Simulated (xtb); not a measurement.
xtb input (GFN2-xTB):

```bash
xtb mol.xyz --gfn 2 --ohess tight --chrg -1 --uhf 0
```
mol.xyz:
```
8

C      1.37060497     0.36733219     0.01928444
C      0.03908108     0.71248883     0.00735131
H      1.64020935    -0.66905755     0.03670331
H      2.15735525     1.13844884     0.03292730
C     -1.07953603    -0.21900052    -0.00833538
H     -0.71536437    -1.26573280     0.01598763
H     -1.69167458    -0.05193021     0.85760041
H     -1.69502093    -0.11405135    -0.84132100
```

Output:

```
           -------------------------------------------------
          |                Calculation Setup                |
           -------------------------------------------------

           -------------------------------------------------
          |                 G F N 2 - x T B                 |
           -------------------------------------------------

        Reference                      10.1021/acs.jctc.8b01176
      * Hamiltonian:
        H0-scaling (s, p, d)           1.850000    2.230000    2.230000
        zeta-weighting                 0.500000
      * Dispersion:
        s8                             2.700000
        a1                             0.520000
        a2                             5.000000
        s9                             5.000000
      * Repulsion:
        kExp                           1.500000    1.000000
        rExp                           1.000000
      * Coulomb:
        alpha                          2.000000
        third order                    shell-resolved
        anisotropic                    true
        a3                             3.000000
        a5                             4.000000
        cn-shift                       1.200000
        cn-exp                         4.000000
        max-rad                        5.000000

          ...................................................
          :                      SETUP                      :
          :.................................................:
          :  # basis functions                  17          :
          :  # atomic orbitals                  17          :
          :  # shells                           11          :
          :  # electrons                        18          :
          :  max. iterations                   250          :
          :  Hamiltonian                  GFN2-xTB          :
          :  restarted?                      false          :
          :  GBSA solvation                  false          :
          :  PC potential                    false          :
          :  electronic temp.          300.0000000     K    :
          :  accuracy                    1.0000000          :
          :  -> integral cutoff          0.2500000E+02      :
          :  -> integral neglect         0.1000000E-07      :
          :  -> SCF convergence          0.1000000E-05 Eh   :
          :  -> wf. convergence          0.1000000E-03 e    :
          :  Broyden damping             0.4000000          :
          :  net charge                         -1          :
          :  unpaired electrons                  0          :
          ...................................................

 iter      E             dE          RMSdq      gap      omega  full diag
   1     -9.1062302 -0.910623E+01  0.523E+00    3.26       0.0  T
   2     -9.1442716 -0.380414E-01  0.308E+00    3.02       1.0  T
   3     -9.1424176  0.185405E-02  0.172E+00    3.34       1.0  T
   4     -9.1492768 -0.685922E-02  0.752E-01    3.11       1.0  T
   5     -9.1510225 -0.174571E-02  0.120E-01    3.20       1.0  T
   6     -9.1510447 -0.221975E-04  0.408E-02    3.20       1.0  T
[...]

      molecular mass/u    :       41.0719115
   center of mass at/Å    :        0.0790536       0.2757436       0.0110219
  moments of inertia/u·Å² :        0.1018007E+02   0.5044279E+02   0.5749030E+02
rotational constants/cm⁻¹ :        0.1655945E+01   0.3341931E+00   0.2932257E+00

 * 5 selected distances

     #   Z          #   Z                                           value/Å
     1   6 C        2   6 C                                       1.3326988 (max)
     1   6 C        4   1 H                                       1.0996283 (min)
     5   6 C        6   1 H                                       1.1167305
     5   6 C        7   1 H                                       1.1011133
     5   6 C        8   1 H                                       1.1011470

 * 2 distinct bonds (by element types)

   Z      Z             #   av. dist./Å        max./Å        min./Å
   1 H    6 C           4     1.1046548     1.1167305     1.0996283
   6 C    6 C           1     1.3326988     1.3326988     1.3326988

           -------------------------------------------------
          |               Frequency Printout                |
           -------------------------------------------------
 projected vibrational frequencies (cm⁻¹)
eigval :       -0.00    -0.00    -0.00    -0.00     0.00     0.00
eigval :      170.91   429.26   670.56   837.68   860.18   961.87
eigval :      995.50  1090.83  1375.11  1455.56  1522.74  1528.01
eigval :     1577.63  2341.63  2600.14  2816.90  2830.33  2865.39
 reduced masses (amu)
   1:  9.00   2:  9.58   3:  9.93   4:  8.49   5: 10.25   6:  8.34   7:  3.06   8:  6.95
Molecule has the following symmetry elements: (sigma)
It seems to be the Cs point group
   9:  1.24  10:  4.20  11:  9.98  12:  3.22  13:  4.36  14:  6.65  15:  2.81  16:  3.78
  17:  1.65  18:  1.69  19:  9.79  20:  1.63  21:  1.66  22:  1.66  23:  1.90  24:  1.40
 IR intensities (km·mol⁻¹)
   1:  3.05   2: 19.32   3: 17.39   4: 11.12   5: 28.45   6:  4.91   7:  4.30   8:  7.69
   9:  0.06  10:  2.65  11: 27.53  12: 12.07  13:  1.97  14: 19.88  15: 71.14  16: 72.48
  17:  8.10  18: 17.21  19: 60.72  20:594.02  21:456.37  22:545.51  23:244.67  24:114.56
 Raman intensities (Ä⁴*amu⁻¹)
   1:  0.00   2:  0.00   3:  0.00   4:  0.00   5:  0.00   6:  0.00   7:  0.00   8:  0.00
   9:  0.00  10:  0.00  11:  0.00  12:  0.00  13:  0.00  14:  0.00  15:  0.00  16:  0.00
  17:  0.00  18:  0.00  19:  0.00  20:  0.00  21:  0.00  22:  0.00  23:  0.00  24:  0.00
 output can be read by thermo (or use thermo option).
 writing <g98.out> molden fake output.
 recommended (thermochemical) frequency scaling factor: 1.0
           -------------------------------------------------
          |             Thermodynamic Functions             |
           -------------------------------------------------

cs  symmetry found (for desy threshold:  0.10E+00) used in thermo

          ...................................................
          :                      SETUP                      :
          :.................................................:
          :  # frequencies                          18      :
          :  # imaginary freq.                       0      :
          :  linear?                             false      :
          :  only rotor calc.                    false      :
          :  symmetry                               cs      :
          :  rotational number                       1      :
          :  scaling factor                  1.0000000      :
          :  rotor cutoff                   50.0000000 cm⁻¹ :
          :  imag. cutoff                  -20.0000000 cm⁻¹ :
          :.................................................:

    mode    ω/cm⁻¹     T·S(HO)/kcal·mol⁻¹    T·S(FR)/kcal·mol⁻¹   T·S(vib)
   ------------------------------------------------------------------------
       1    170.91    -0.72314 ( 99.27%)    -0.69169 (  0.73%)    -0.72291
   ------------------------------------------------------------------------

   temp. (K)  partition function   enthalpy   heat capacity  entropy
                                   cal/mol     cal/K/mol   cal/K/mol   J/K/mol
 298.15  VIB   2.25                  802.263      6.805      4.304
         ROT  0.131E+05              888.752      2.981     21.825
         INT  0.296E+05             1691.016      9.786     26.129
         TR   0.255E+27             1481.254      4.968     37.049
         TOT                        3172.2695    14.7545    63.1779   264.3365

       T/K    H(0)-H(T)+PV         H(T)/Eh          T*S/Eh         G(T)/Eh
   ------------------------------------------------------------------------
    298.15    0.505533E-02    0.664069E-01    0.300179E-01    0.363891E-01
   ------------------------------------------------------------------------

         :::::::::::::::::::::::::::::::::::::::::::::::::::::
         ::                  THERMODYNAMIC                  ::
         :::::::::::::::::::::::::::::::::::::::::::::::::::::
         :: total free energy          -8.980800811755 Eh   ::
         ::.................................................::
         :: total energy               -9.017189886163 Eh   ::
         :: zero point energy           0.061351615478 Eh   ::
         :: G(RRHO) w/o ZPVE           -0.024962541070 Eh   ::
         :: G(RRHO) contrib.            0.036389074408 Eh   ::
         :::::::::::::::::::::::::::::::::::::::::::::::::::::

optimized geometry written to: xtbopt.xyz

           -------------------------------------------------
          | TOTAL ENERGY               -9.017189886163 Eh   |
          | TOTAL ENTHALPY             -8.950782937526 Eh   |
          | TOTAL FREE ENERGY          -8.980800811755 Eh   |
          | GRADIENT NORM               0.000110936031 Eh/α |
Note: The following floating-point exceptions are signalling: IEEE_UNDERFLOW_FLAG IEEE_DENORMAL
normal termination of xtb
          | HOMO-LUMO GAP               4.081644203556 eV   |
           -------------------------------------------------

------------------------------------------------------------------------
------------------------------------------------------------------------
 total:
 SCF:
 ANC optimizer:
 analytical hessian:
```

It need not be the lowest isomer of its formula. Whether it binds its extra electron was not tested at this geometry.
